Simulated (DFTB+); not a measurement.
DFTB+ input (SCC-DFTB): The folder sk holds the Slater-Koster set scc that CP2K ships.

```
Geometry = xyzFormat {
10

N      0.01213582     0.03594258     1.43484202
C     -0.01076327     0.04402648    -1.35230364
C      0.01775233     1.27745360     0.81209974
C     -0.00350109    -1.09449745     0.72498945
C     -0.01557349    -1.16690233    -0.66385173
C      0.00549068     1.21962009    -0.61501389
H     -0.01964327     0.05668285    -2.44312951
H     -0.00681822    -2.02556725     1.30061357
H     -0.02808054    -2.12467032    -1.17531637
H      0.00916037     2.16375436    -1.16158136
}
Hamiltonian = DFTB {
  SCC = Yes
  SCCTolerance = 1e-8
  MaxSCCIterations = 300
  Charge = -1
  SlaterKosterFiles = Type2FileNames {
    Prefix = "sk/"
    Separator = ""
    Suffix = ".spl"
    LowerCaseTypeName = Yes
  }
  MaxAngularMomentum {
    C = "p"
    H = "s"
    N = "p"
  }
  Filling = Fermi { Temperature [K] = 0 }
}
ParserOptions { ParserVersion = 14 }
```

Output:

```
|===============================================================================
|
|  DFTB+ development version
|
|  Copyright (C) 2006 - 2025  DFTB+ developers group
|
|===============================================================================
|
|  When publishing results obtained with DFTB+, please cite the following
|  reference:
|
|    Recent Developments in DFTB+, a Software Package for Efficient Atomistic
|    Quantum Mechanical Simulations, J. Phys. Chem. A 129, 5373−5390 (2025).
|    [https://doi.org/10.1021/acs.jpca.5c01146]
|
|  You should also cite additional publications crediting the parametrization
|  data you use. Please consult the documentation of the SK-files for the
|  references.
|
|===============================================================================

Reading input file 'dftb_in.hsd'
Parser version: 14

--------------------------------------------------------------------------------
Reading SK-files:
./sk/nn.spl
./sk/nc.spl
./sk/nh.spl
./sk/cc.spl
./sk/ch.spl
./sk/hh.spl
Done.

Processed input in HSD format written to 'dftb_pin.hsd'

Starting initialization...
--------------------------------------------------------------------------------
WARNING!
-> Dipole printed for a charged system : origin dependent quantity
Mode:                        Static calculation
Self consistent charges:     Yes
SCC-tolerance:                 0.100000E-07
Max. scc iterations:                    300
Shell resolved Hubbard:      No
Spin polarisation:           No
Nr. of up electrons:            15.000000
Nr. of down electrons:          15.000000
Periodic boundaries:         No
Electronic solver:           Relatively robust
Mixer:                       Broyden mixer
Mixing parameter:                  0.200000
Nr. of chrg. vec. in memory:            300
Max. SCC-cycles:                        300
Electronic temperature:              0.100000E-07 H      0.272114E-06 eV
Initial charges:             Set automatically (system chrg:  -0.100E+01)
Included shells:             N:  s, p
                             C:  s, p
                             H:  s
Extra options:
                             Mulliken analysis

--------------------------------------------------------------------------------

***  Geometry step: 0

 iSCC Total electronic   Diff electronic      SCC error
    1   -0.12810646E+02    0.00000000E+00    0.66772476E+00
    2   -0.12852030E+02   -0.12810646E+02    0.35058123E+00
    3   -0.12863508E+02   -0.41383347E-01    0.81357717E-01
    4   -0.12863778E+02   -0.11478224E-01    0.86934741E-02
    5   -0.12863783E+02   -0.27045195E-03    0.34476945E-02
    6   -0.12863785E+02   -0.49200439E-05    0.91907255E-03
    7   -0.12863785E+02   -0.13568167E-05    0.14681128E-03
    8   -0.12863785E+02   -0.12490451E-06    0.73517823E-04
    9   -0.12863785E+02   -0.12270345E-08    0.10074774E-04
   10   -0.12863785E+02   -0.62606453E-09    0.28607021E-05
   11   -0.12863785E+02   -0.38848924E-11    0.66687246E-06
   12   -0.12863785E+02   -0.11368684E-12    0.85607065E-07
>> Charges saved for restart in charges.bin
   13   -0.12863785E+02   -0.71054274E-14    0.41609320E-08

Total Energy:                      -12.4016590414 H         -337.4663 eV
Extrapolated to 0K:                -12.4016590414 H         -337.4663 eV
Total Mermin free energy:          -12.4016590414 H         -337.4663 eV
Force related energy:              -12.4016590414 H         -337.4663 eV

 Fermi distribution function

Calculation with static geometry

********************************************************************************
 iSCC Total electronic   Diff electronic      SCC error
   13   -0.12863785E+02   -0.71054274E-14    0.41609320E-08
********************************************************************************

 Total charge:    -1.00000000

 Atomic gross charges (e)
 Atom           Charge
    1      -0.24053533
    2      -0.08791823
    3      -0.43446363
    4       0.04350588
    5      -0.16690572
    6      -0.05826927
    7      -0.00486430
    8      -0.03350714
    9       0.00573130
   10      -0.02277356

Nr. of electrons (up):     30.00000000
Atom populations (up)
 Atom       Population
    1       5.24053533
    2       4.08791823
    3       4.43446363
    4       3.95649412
    5       4.16690572
    6       4.05826927
    7       1.00486430
    8       1.03350714
    9       0.99426870
   10       1.02277356

l-shell populations (up)
 Atom Sh.   l       Population
    1   1   0       1.49467356
    1   2   1       3.74586178
    2   1   0       1.20339227
    2   2   1       2.88452596
    3   1   0       1.46509827
    3   2   1       2.96936536
    4   1   0       1.16752845
    4   2   1       2.78896567
    5   1   0       1.19945857
    5   2   1       2.96744715
    6   1   0       1.20963155
    6   2   1       2.84863772
    7   1   0       1.00486430
    8   1   0       1.03350714
    9   1   0       0.99426870
   10   1   0       1.02277356

Orbital populations (up)
 Atom Sh.   l   m       Population  Label
    1   1   0   0       1.49467356  s
    1   2   1  -1       1.00391968  p_y
    1   2   1   0       1.63923066  p_z
    1   2   1   1       1.10271144  p_x
    2   1   0   0       1.20339227  s
    2   2   1  -1       0.94917244  p_y
    2   2   1   0       0.89099802  p_z
    2   2   1   1       1.04435550  p_x
    3   1   0   0       1.46509827  s
    3   2   1  -1       1.26819182  p_y
    3   2   1   0       0.99676396  p_z
    3   2   1   1       0.70440958  p_x
    4   1   0   0       1.16752845  s
    4   2   1  -1       0.89921664  p_y
    4   2   1   0       0.88347818  p_z
    4   2   1   1       1.00627085  p_x
    5   1   0   0       1.19945857  s
    5   2   1  -1       0.90019001  p_y
    5   2   1   0       0.93869658  p_z
    5   2   1   1       1.12856057  p_x
    6   1   0   0       1.20963155  s
    6   2   1  -1       0.87430141  p_y
    6   2   1   0       0.96059793  p_z
    6   2   1   1       1.01373839  p_x
    7   1   0   0       1.00486430  s
    8   1   0   0       1.03350714  s
    9   1   0   0       0.99426870  s
   10   1   0   0       1.02277356  s

Fermi level:                         0.1360059416 H            3.7009 eV
Band energy:                        -5.0555164086 H         -137.5676 eV
TS:                                  0.0000000000 H            0.0000 eV
Band free energy (E-TS):            -5.0555164086 H         -137.5676 eV
Extrapolated E(0K):                 -5.0555164086 H         -137.5676 eV
Input / Output electrons (q):     30.0000000000     30.0000000000

Energy H0:                         -13.0110811833 H         -354.0495 eV
Energy SCC:                          0.1472965534 H            4.0081 eV
Total Electronic energy:           -12.8637846299 H         -350.0414 eV
Repulsive energy:                    0.4621255885 H           12.5751 eV
Total energy:                      -12.4016590414 H         -337.4663 eV
Extrapolated to 0:                 -12.4016590414 H         -337.4663 eV
Total Mermin free energy:          -12.4016590414 H         -337.4663 eV
Force related energy:              -12.4016590414 H         -337.4663 eV

Non-constrained calculation

SCC converged

Warning: dipole moment is not defined absolutely!
Dipole moment:   -0.01436955   -0.91708845   -0.78020357 au
Dipole moment:   -0.03652377   -2.33100653   -1.98307983 Debye
```

The dipole moment of an ion depends on the origin.
